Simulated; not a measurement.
Na (bcc (W type), space group No. 229) is relaxed with the unnamed program at the PBE level (PAW). What lattice parameters of the conventional cell result?

a = 4.197 Å.

Measured, for comparison: a (Å) 4.214 [static lattice; 0 K; as given in Daniel Mejia-Rodriguez, S. B. Trickey, Physical review. B. (2018), arXiv:1807.09216] against 4.197. The calculation is for a static lattice.

Space group Im-3m (bcc (W type)). The PBE relaxation kept the symmetry of its start.

Potentials: the earlier of the program's two PAW sets.
